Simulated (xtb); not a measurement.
xtb input (GFN2-xTB):

```bash
xtb mol.xyz --gfn 2 --sp --chrg 1 --uhf 1
```
mol.xyz:
```
4

N      0.00224146    -0.00382052     0.11155442
H     -0.00202883     0.95117179    -0.22808750
H      0.80949996    -0.46442426    -0.29287493
H     -0.82316134    -0.46000387    -0.25991854
```

Output:

```
-----------------------------------------------------------
     |                   =====================                   |
     |                           x T B                           |
     |                   =====================                   |
     |                         S. Grimme                         |
     |          Mulliken Center for Theoretical Chemistry        |
     |                    University of Bonn                     |
      -----------------------------------------------------------

   xtb is free software: you can redistribute it and/or modify it under
   the terms of the GNU Lesser General Public License as published by
   the Free Software Foundation, either version 3 of the License, or
   (at your option) any later version.

   xtb is distributed in the hope that it will be useful,
   but WITHOUT ANY WARRANTY; without even the implied warranty of
   MERCHANTABILITY or FITNESS FOR A PARTICULAR PURPOSE.  See the
   GNU Lesser General Public License for more details.

   Cite this work as:
   * C. Bannwarth, E. Caldeweyher, S. Ehlert, A. Hansen, P. Pracht,
     J. Seibert, S. Spicher, S. Grimme, WIREs Comput. Mol. Sci., 2020, 11,
     e01493. DOI: 10.1002/wcms.1493

   for GFN2-xTB:
   * C. Bannwarth, S. Ehlert and S. Grimme., J. Chem. Theory Comput., 2019,
     15, 1652-1671. DOI: 10.1021/acs.jctc.8b01176
   for GFN1-xTB:
   * S. Grimme, C. Bannwarth, P. Shushkov, J. Chem. Theory Comput., 2017,
     13, 1989-2009. DOI: 10.1021/acs.jctc.7b00118
   for GFN0-xTB:
   * P. Pracht, E. Caldeweyher, S. Ehlert, S. Grimme, ChemRxiv, 2019, preprint.
     DOI: 10.26434/chemrxiv.8326202.v1
   for GFN-FF:
   * S. Spicher and S. Grimme, Angew. Chem. Int. Ed., 2020, 59, 15665-15673.
     DOI: 10.1002/anie.202004239

   for ALPB and GBSA implicit solvation:
   * S. Ehlert, M. Stahn, S. Spicher, S. Grimme, J. Chem. Theory Comput.,
     2021, 17, 4250-4261. DOI: 10.1021/acs.jctc.1c00471

   for ddCOSMO and CPCM-X implicit solvation:
   * M. Stahn, S. Ehlert, S. Grimme, J. Phys. Chem. A,
     2023, XX, XXXX-XXXX. DOI: 10.1021/acs.jpca.3c04382

   for DFT-D4:
   * E. Caldeweyher, C. Bannwarth and S. Grimme, J. Chem. Phys., 2017,
     147, 034112. DOI: 10.1063/1.4993215
   * E. Caldeweyher, S. Ehlert, A. Hansen, H. Neugebauer, S. Spicher,
     C. Bannwarth and S. Grimme, J. Chem. Phys., 2019, 150, 154122.
     DOI: 10.1063/1.5090222
   * E. Caldeweyher, J.-M. Mewes, S. Ehlert and S. Grimme, Phys. Chem. Chem. Phys.
     2020, 22, 8499-8512. DOI: 10.1039/D0CP00502A

   for sTDA-xTB:
   * S. Grimme and C. Bannwarth, J. Chem. Phys., 2016, 145, 054103.
     DOI: 10.1063/1.4959605

   in the mass-spec context:
   * V. Asgeirsson, C. Bauer and S. Grimme, Chem. Sci., 2017, 8, 4879.
     DOI: 10.1039/c7sc00601b
   * J. Koopman and S. Grimme, ACS Omega 2019, 4, 12, 15120-15133.
     DOI: 10.1021/acsomega.9b02011

   for metadynamics refer to:
   * S. Grimme, J. Chem. Theory Comput., 2019, 155, 2847-2862
     DOI: 10.1021/acs.jctc.9b00143

   for SPH calculations refer to:
   * S. Spicher and S. Grimme, J. Chem. Theory Comput., 2021, 17, 1701-1714
     DOI: 10.1021/acs.jctc.0c01306

   for ONIOM refer to:
   * C. Plett, A. Katbashev, S. Ehlert, S. Grimme, M. Bursch,
     Phys. Chem. Chem. Phys., 2023, 25, 17860-17868. DOI: 10.1039/D3CP02178E

   for DIPRO refer to:
   * J. Kohn, N. Gildemeister, S. Grimme, D. Fazzi, A. Hansen,
     J. Chem. Phys., 2023, just accepted.

   for PTB refer to:
   * S. Grimme, M. Mueller, A. Hansen, J. Chem. Phys., 2023, 158, 124111.
     DOI: 10.1063/5.0137838

   with help from (in alphabetical order)
   P. Atkinson, C. Bannwarth, F. Bohle, G. Brandenburg, E. Caldeweyher
   M. Checinski, S. Dohm, S. Ehlert, S. Ehrlich, I. Gerasimov, C. Hölzer
   A. Katbashev, J. Kohn, J. Koopman, C. Lavigne, S. Lehtola, F. März, M. Müller,
   F. Musil, H. Neugebauer, J. Pisarek, C. Plett, P. Pracht, F. Pultar,
   J. Seibert, P. Shushkov, S. Spicher, M. Stahn, M. Steiner, T. Strunk,
   J. Stückrath, T. Rose, and J. Unsleber

   ID    Z sym.   atoms
    1    7 N      1
    2    1 H      2-4

           -------------------------------------------------
          |                Calculation Setup                |
           -------------------------------------------------

           -------------------------------------------------
          |                 G F N 2 - x T B                 |
           -------------------------------------------------

        Reference                      10.1021/acs.jctc.8b01176
      * Hamiltonian:
        H0-scaling (s, p, d)           1.850000    2.230000    2.230000
        zeta-weighting                 0.500000
      * Dispersion:
        s8                             2.700000
        a1                             0.520000
        a2                             5.000000
        s9                             5.000000
      * Repulsion:
        kExp                           1.500000    1.000000
        rExp                           1.000000
      * Coulomb:
        alpha                          2.000000
        third order                    shell-resolved
        anisotropic                    true
        a3                             3.000000
        a5                             4.000000
        cn-shift                       1.200000
        cn-exp                         4.000000
        max-rad                        5.000000

          ...................................................
          :                      SETUP                      :
          :.................................................:
          :  # basis functions                   7          :
          :  # atomic orbitals                   7          :
          :  # shells                            5          :
          :  # electrons                         7          :
          :  max. iterations                   250          :
          :  Hamiltonian                  GFN2-xTB          :
          :  restarted?                      false          :
          :  GBSA solvation                  false          :
          :  PC potential                    false          :
          :  electronic temp.          300.0000000     K    :
          :  accuracy                    1.0000000          :
          :  -> integral cutoff          0.2500000E+02      :
          :  -> integral neglect         0.1000000E-07      :
          :  -> SCF convergence          0.1000000E-05 Eh   :
          :  -> wf. convergence          0.1000000E-03 e    :
          :  Broyden damping             0.4000000          :
          :  net charge                          1          :
          :  unpaired electrons                  1          :
          ...................................................

 iter      E             dE          RMSdq      gap      omega  full diag
   1     -3.8580325 -0.385803E+01  0.567E+00   13.19       0.0  T
   2     -3.8762469 -0.182144E-01  0.297E+00   14.39       1.0  T
   3     -3.8774589 -0.121202E-02  0.991E-01   15.05       1.0  T
   4     -3.8775431 -0.841680E-04  0.121E-01   15.11       1.0  T
   5     -3.8775451 -0.209338E-05  0.414E-02   15.08       1.2  T
   6     -3.8775458 -0.668831E-06  0.693E-03   15.09       7.2  T
   7     -3.8775459 -0.379447E-07  0.129E-03   15.09      38.6  T
   8     -3.8775459 -0.495584E-09  0.200E-04   15.09     249.4  T
   9     -3.8775459 -0.134794E-10  0.119E-05   15.09    4205.0  T

   *** convergence criteria satisfied after 9 iterations ***

         #    Occupation            Energy/Eh            Energy/eV
      -------------------------------------------------------------
         1        2.0000           -0.9598885             -26.1199
         2        2.0000           -0.8570363             -23.3211
         3        2.0000           -0.8570363             -23.3211
         4        1.0000           -0.8243518             -22.4318 (HOMO)
         5                         -0.2697323              -7.3398 (LUMO)
         6                         -0.1275137              -3.4698
         7                         -0.1275137              -3.4698
      -------------------------------------------------------------
                  HL-Gap            0.5546195 Eh           15.0920 eV
             Fermi-level           -0.6937034 Eh          -18.8766 eV

 SCC (total)                   0 d,  0 h,  0 min,  0.002 sec
 SCC setup                      ...        0 min,  0.000 sec (  4.834%)
 Dispersion                     ...        0 min,  0.000 sec (  1.399%)
 classical contributions        ...        0 min,  0.000 sec (  0.693%)
 integral evaluation            ...        0 min,  0.000 sec (  9.210%)
 iterations                     ...        0 min,  0.001 sec ( 62.123%)
 molecular gradient             ...        0 min,  0.000 sec ( 13.414%)
 printout                       ...        0 min,  0.000 sec (  7.717%)

         :::::::::::::::::::::::::::::::::::::::::::::::::::::
         ::                     SUMMARY                     ::
         :::::::::::::::::::::::::::::::::::::::::::::::::::::
         :: total energy              -3.821824850402 Eh    ::
         :: gradient norm              0.059974708127 Eh/a0 ::
         :: HOMO-LUMO gap             15.091965391395 eV    ::
         ::.................................................::
         :: SCC energy                -3.877545850435 Eh    ::
         :: -> isotropic ES            0.152920285542 Eh    ::
         :: -> anisotropic ES         -0.017029231168 Eh    ::
         :: -> anisotropic XC          0.018766165514 Eh    ::
         :: -> dispersion             -0.000189738494 Eh    ::
         :: repulsion energy           0.055721000033 Eh    ::
         :: add. restraining           0.000000000000 Eh    ::
         :: total charge               1.000000000000 e     ::
         :::::::::::::::::::::::::::::::::::::::::::::::::::::

           -------------------------------------------------
          |                Property Printout                |
           -------------------------------------------------

    * Orbital Energies and Occupations

         #    Occupation            Energy/Eh            Energy/eV
      -------------------------------------------------------------
         1        2.0000           -0.9598885             -26.1199
         2        2.0000           -0.8570363             -23.3211
         3        2.0000           -0.8570363             -23.3211
         4        1.0000           -0.8243518             -22.4318 (HOMO)
         5                         -0.2697323              -7.3398 (LUMO)
         6                         -0.1275137              -3.4698
         7                         -0.1275137              -3.4698
      -------------------------------------------------------------
                  HL-Gap            0.5546195 Eh           15.0920 eV
             Fermi-level           -0.6937034 Eh          -18.8766 eV

     #   Z          covCN         q      C6AA      α(0)
     1   7 N        2.580    -0.005    21.377     6.867
     2   1 H        0.860     0.335     0.618     1.231
     3   1 H        0.860     0.335     0.618     1.231
     4   1 H        0.860     0.335     0.618     1.231

 Mol. C6AA /au·bohr⁶  :         48.591135
 Mol. C8AA /au·bohr⁸  :        892.421124
 Mol. α(0) /au        :         10.560643

Wiberg/Mayer (AO) data.
largest (>0.10) Wiberg bond orders for each atom

 ---------------------------------------------------------------------------
     #   Z sym  total        # sym  WBO       # sym  WBO       # sym  WBO
 ---------------------------------------------------------------------------
     1   7 N    2.657 --     2 H    0.886     4 H    0.886     3 H    0.886
     2   1 H    0.888 --     1 N    0.886
     3   1 H    0.888 --     1 N    0.886
     4   1 H    0.888 --     1 N    0.886
Note: The following floating-point exceptions are signalling: IEEE_DENORMAL
normal termination of xtb
 ---------------------------------------------------------------------------

Topologies differ in total number of bonds
Writing topology from bond orders to xtbtopo.mol

molecular dipole:
                 x           y           z       tot (Debye)
 q only:       -0.010       0.017      -0.495
   full:       -0.011       0.018      -0.539       1.372
molecular quadrupole (traceless):
                xx          xy          yy          xz          yz          zz
 q only:        0.675       0.001       0.673      -0.041       0.069      -1.348
  q+dip:        0.822       0.002       0.821      -0.050       0.084      -1.643
   full:        0.595       0.001       0.594      -0.036       0.061      -1.189

           -------------------------------------------------
          | TOTAL ENERGY               -3.821824850402 Eh   |
          | GRADIENT NORM               0.059974708127 Eh/α |
          | HOMO-LUMO GAP              15.091965391395 eV   |
           -------------------------------------------------

------------------------------------------------------------------------
------------------------------------------------------------------------
 total:
 SCF:
```
